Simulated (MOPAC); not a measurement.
# PM7 run of C4H8 (cis-2-butene)

What is the adiabatic ionisation energy of C4H8 (cis-2-butene) at PM7? 

The calculation is run with MOPAC 23.2.5.

2 further runs of the same task are left out: 1 that didn't finish, 1 set aside as unsound or not needed.

**What was measured.**

From NIST CCCBDB, for the gas: dipole moment 0.26 D.

Active Thermochemical Tables quotes, for the gas at 298.15 K: heat of formation -1.8 kcal/mol.

How close the calculation comes is told below.

### Step 1. Starting point

The species is C4H8 (12 atoms), meant as a singlet with charge 0. SMILES: `C/C=C\C`. All atoms were displaced at random from a relaxed shape. The run starts from this shape.

Bond lengths: C1–C2 1.483 Å, C2–C3 1.342 Å, C3–C4 1.489 Å, C1–H5 1.087 Å, C1–H6 1.093 Å, C1–H7 1.103 Å, C2–H8 1.088 Å, C3–H9 1.077 Å, C4–H10 1.096 Å, C4–H11 1.105 Å, C4–H12 1.058 Å. Some angles: C1–C2–C3 128.2°, C2–C3–C4 127.4°, C1–C2–H8 115.3°, C3–C2–H8 116.5°, C2–C1–H5 110.9°, C2–C1–H6 111.7°, C2–C1–H7 111.6°, C2–C3–H9 116.7°, C4–C3–H9 115.9°, C3–C4–H10 110.7°.

### Step 2. A geometry optimisation at PM7

The input, input.mop:

```
pm7 disp mullik gnorm=0.02 cycles=300 ef precise aux(precision=9) threads=1
C4H8

C -1.030163 1 1.258357 1 -0.096448 1
C -0.686423 1 0.096255 1 0.759190 1
C 0.278402 1 -0.817156 1 0.569304 1
C 1.240031 1 -0.893228 1 -0.564858 1
H -2.061449 1 1.198640 1 -0.434251 1
H -0.931253 1 2.202246 1 0.445386 1
H -0.385094 1 1.310383 1 -0.989167 1
H -1.278239 1 -0.004478 1 1.666497 1
H 0.380436 1 -1.578118 1 1.325120 1
H 1.117898 1 -1.833947 1 -1.114128 1
H 1.078790 1 -0.092194 1 -1.309011 1
H 2.242156 1 -0.845031 1 -0.230509 1
```

Started as:

```bash
$ mopac input.mop
```

input.out:

```text
MOPAC v23.2.5
PM7 CALCULATION RESULTS
[...]
 *  GNORM      - EXIT WHEN GRADIENT NORM DROPS BELOW 0.020
[...]
           Empirical Formula: C4 H8  =    12 atoms
      MOLECULAR POINT GROUP   :   C2v
[...]
 CYCLE:     1 TIME:   0.000 TIME LEFT:  2.00D  GRAD.:    46.750 HEAT: -2.509195
[...]
 CYCLE:    32 TIME:   0.008 TIME LEFT:  2.00D  GRAD.:     0.019 HEAT: -3.887827
[...]
     SCF FIELD WAS ACHIEVED
[...]
                              SUM =         -3.88783 KCAL/MOL = FINAL HEAT OF FORMATION
          TOTAL ENERGY            =       -599.19054 EV
          ELECTRONIC ENERGY       =      -2177.88864 EV
          CORE-CORE REPULSION     =       1578.69810 EV
          COSMO AREA              =        108.78 SQUARE ANGSTROMS
          COSMO VOLUME            =         93.00 CUBIC ANGSTROMS
          GRADIENT NORM           =          0.01861          =       0.00537 PER ATOM
          IONIZATION POTENTIAL    =          9.574113 EV
          HOMO LUMO ENERGIES (EV) =         -9.574  1.300
          NO. OF FILLED LEVELS    =         12
          MOLECULAR WEIGHT        =         56.1072         POINT GROUP:  C2v
[...]
                             CARTESIAN COORDINATES
   1    C       -1.004672254     1.236089753    -0.109769576
   2    C       -0.685660908     0.090076270     0.784909122
   3    C        0.271775402    -0.821304567     0.585268749
   4    C        1.207735412    -0.869879501    -0.571102183
   5    H       -2.042030512     1.176331756    -0.470724745
   6    H       -0.898536403     2.192644789     0.422806561
   7    H       -0.358763784     1.288325568    -0.995764305
   8    H       -1.321476354     0.034672680     1.670753882
   9    H        0.423491688    -1.626512080     1.306830318
  10    H        1.094607574    -1.810933652    -1.129299807
  11    H        1.056440609    -0.051605577    -1.286955336
  12    H        2.253247784    -0.813504395    -0.234063065
[...]
              NET ATOMIC CHARGES AND DIPOLE CONTRIBUTIONS
  ATOM NO.   TYPE          CHARGE      No. of ELECS.   s-Pop       p-Pop
    1          C          -0.439609        4.4396     1.04624     3.39337
    2          C          -0.151329        4.1513     1.08298     3.06835
    3          C          -0.151322        4.1513     1.08298     3.06835
    4          C          -0.439609        4.4396     1.04624     3.39337
    5          H           0.151906        0.8481     0.84809
    6          H           0.151808        0.8482     0.84819
    7          H           0.149087        0.8509     0.85091
    8          H           0.138136        0.8619     0.86186
    9          H           0.138135        0.8619     0.86187
   10          H           0.151950        0.8481     0.84805
   11          H           0.149087        0.8509     0.85091
   12          H           0.151761        0.8482     0.84824
 DIPOLE           X         Y         Z       TOTAL
 POINT-CHG.     0.072     0.130    -0.247     0.289
 HYBRID         0.039     0.070    -0.131     0.153
 SUM            0.111     0.200    -0.378     0.442
[...]
 * JOB ENDED NORMALLY *
[...]
```

It took 0.12 s on 1 thread of Arm Neoverse N1, shared host.

The path in brief:

```tsv
step	energy from the first frame kept (eV)	largest force (eV/Å)
0	0.0000	1.2189
2	-0.0318	1.0223
4	-0.0438	0.5696
6	-0.0537	0.1951
8	-0.0557	0.1221
10	-0.0568	0.0518
12	-0.0576	0.1032
14	-0.0588	0.0471
16	-0.0595	0.0539
18	-0.0597	0.0107
20	-0.0598	0.0050
22	-0.0598	0.0040
24	-0.0598	0.0043
26	-0.0598	0.0023
28	-0.0598	0.0009
30	-0.0598	0.0005
31	-0.0598	0.0004
```

After the run. Bond lengths: C1–C2 1.488 Å, C2–C3 1.337 Å, C3–C4 1.488 Å, C1–H5 1.100 Å, C1–H6 1.100 Å, C1–H7 1.098 Å, C2–H8 1.092 Å, C3–H9 1.092 Å, C4–H10 1.100 Å, C4–H11 1.098 Å, C4–H12 1.100 Å. Some angles: C1–C2–C3 126.1°, C2–C3–C4 126.1°, C1–C2–H8 113.7°, C3–C2–H8 120.2°, C2–C1–H5 110.9°, C2–C1–H6 111.0°, C2–C1–H7 113.3°, C2–C3–H9 120.2°, C4–C3–H9 113.7°, C3–C4–H10 110.9°.

### Step 3. The doublet cation: a structure relaxation at PM7

The input, c4h8.mop:

```
CHARGE=1 CYCLES=300 DISP DOUBLET GNORM=0.05 UHF PM7 AUX(PRECISION=9) THREADS=1
C4H8

C     -1.004672 1     1.236090 1    -0.109770 1
C     -0.685661 1     0.090076 1     0.784909 1
C      0.271775 1    -0.821305 1     0.585269 1
C      1.207735 1    -0.869880 1    -0.571102 1
H     -2.042031 1     1.176332 1    -0.470725 1
H     -0.898536 1     2.192645 1     0.422807 1
H     -0.358764 1     1.288326 1    -0.995764 1
H     -1.321476 1     0.034673 1     1.670754 1
H      0.423492 1    -1.626512 1     1.306830 1
H      1.094608 1    -1.810934 1    -1.129300 1
H      1.056441 1    -0.051606 1    -1.286955 1
H      2.253248 1    -0.813504 1    -0.234063 1
```

Started as:

```bash
$ mopac c4h8.mop
```

c4h8.out, shortened:

```text
MOPAC v23.2.5
PM7 CALCULATION RESULTS
[...]
 *  GNORM      - EXIT WHEN GRADIENT NORM DROPS BELOW 0.050
[...]
           Empirical Formula: C4 H8  =    12 atoms
      MOLECULAR POINT GROUP   :   C2v
[...]
 CYCLE:     1 TIME:   0.008 TIME LEFT:  2.00D  GRAD.:   200.899 HEAT:  208.6380
[...]
 CYCLE:    25 TIME:   0.000 TIME LEFT:  2.00D  GRAD.:     0.043 HEAT:  201.0481
[...]
     SCF FIELD WAS ACHIEVED
[...]
                              SUM =        201.04814 KCAL/MOL = FINAL HEAT OF FORMATION
          TOTAL ENERGY            =       -590.30310 EV
          ELECTRONIC ENERGY       =      -2158.86229 EV
          CORE-CORE REPULSION     =       1568.55919 EV
          COSMO AREA              =        109.07 SQUARE ANGSTROMS
          COSMO VOLUME            =         93.29 CUBIC ANGSTROMS
          GRADIENT NORM           =          0.04332          =       0.01251 PER ATOM
          IONIZATION POTENTIAL    =         15.841381 EV
          ALPHA SOMO LUMO (EV)    =        -15.841 -6.268
          BETA  SOMO LUMO (EV)    =        -17.982 -8.153
          NO. OF ALPHA ELECTRONS  =         12
          NO. OF BETA  ELECTRONS  =         11
          MOLECULAR WEIGHT        =         56.1072         POINT GROUP:  C2v
[...]
                             CARTESIAN COORDINATES
[...]
              NET ATOMIC CHARGES AND DIPOLE CONTRIBUTIONS
  ATOM NO.   TYPE          CHARGE      No. of ELECS.   s-Pop       p-Pop
    1          C          -0.512890        4.5129     1.05429     3.45860
    2          C           0.128275        3.8717     1.15314     2.71859
    3          C           0.128309        3.8717     1.15313     2.71856
    4          C          -0.512932        4.5129     1.05428     3.45865
    5          H           0.245652        0.7543     0.75435
    6          H           0.245859        0.7541     0.75414
    7          H           0.200838        0.7992     0.79916
    8          H           0.192234        0.8078     0.80777
    9          H           0.192257        0.8077     0.80774
   10          H           0.246125        0.7539     0.75388
   11          H           0.200852        0.7991     0.79915
   12          H           0.245421        0.7546     0.75458
 DIPOLE           X         Y         Z       TOTAL
[...]
                    (S**2)  =    0.751813
[...]
 * JOB ENDED NORMALLY *
[...]
```

It took 0.12 s on 1 thread of Arm Neoverse N1, shared host.

Steps, from the record of the run:

```tsv
step	energy from the first frame kept (eV)	largest force (eV/Å)
0	0.0000	5.7456
1	-0.2223	2.5978
2	-0.2888	0.7297
3	-0.3107	0.3832
4	-0.3159	0.5150
5	-0.3181	0.4853
6	-0.3219	0.2464
7	-0.3225	0.3053
8	-0.3251	0.0926
9	-0.3252	0.2344
10	-0.3266	0.0743
11	-0.3270	0.0538
12	-0.3273	0.0724
13	-0.3276	0.0450
14	-0.3282	0.0597
15	-0.3285	0.0529
16	-0.3289	0.0353
17	-0.3290	0.0352
18	-0.3291	0.0108
19	-0.3291	0.0058
20	-0.3291	0.0038
21	-0.3291	0.0027
22	-0.3291	0.0021
23	-0.3291	0.0013
24	-0.3291	0.0008
```

After the run. Bond lengths: C1–C2 1.439 Å, C2–C3 1.420 Å, C3–C4 1.439 Å, C1–H5 1.124 Å, C1–H6 1.124 Å, C1–H7 1.105 Å, C2–H8 1.108 Å, C3–H9 1.108 Å, C4–H10 1.124 Å, C4–H11 1.105 Å, C4–H12 1.124 Å. Some angles: C1–C2–C3 125.1°, C2–C3–C4 125.0°, C1–C2–H8 117.0°, C3–C2–H8 117.9°, C2–C1–H5 112.4°, C2–C1–H6 112.4°, C2–C1–H7 117.1°, C2–C3–H9 117.9°, C4–C3–H9 117.0°, C3–C4–H10 112.4°.

### Step 4. Outcome

Level: PM7.

| quantity | value |
| --- | --- |
| run 1, PM7: total energy at the end | -22.01985 Eh |
| run 1, PM7: dipole moment | 0.44 D |
| run 1, PM7: HOMO energy | -9.57 eV |
| run 1, PM7: LUMO energy | 1.30 eV |
| run 1, PM7: HOMO–LUMO gap | 10.87 eV |
| run 1, PM7: dispersion energy | -1.79 kJ/mol |
| run 1, PM7: heat of formation | -3.9 kcal/mol |
| doublet cation: total energy at the end | -21.69324 Eh |
| doublet cation: HOMO energy (over α and β) | -15.84 eV |
| doublet cation: LUMO energy (over α and β) | -8.15 eV |
| doublet cation: dispersion energy | -1.84 kJ/mol |
| doublet cation: heat of formation | 201.0 kcal/mol |
| doublet cation: ⟨S²⟩ | 0.752 |
| adiabatic ionisation energy (to the doublet cation, no zero-point term) | 8.887 eV |

The adiabatic ionisation energy (to the doublet cation, no zero-point term) is 8.89 eV (205 kcal/mol). The optimisation (run 1, PM7) took 31 steps and changed the energy by -0.060 eV. Mulliken charges (run 1, PM7) run from -0.57 on C1 to +0.20 on H10. Experiment gives 0.26 D for the dipole moment (NIST CCCBDB), so the computed value is 0.18 D (70 %) too high. The measured heat of formation at 298 K is -1.8 kcal/mol (Active Thermochemical Tables); the method is off by -2.1 kcal/mol. The optimisation (doublet cation) took 24 steps and changed the energy by -0.329 eV.
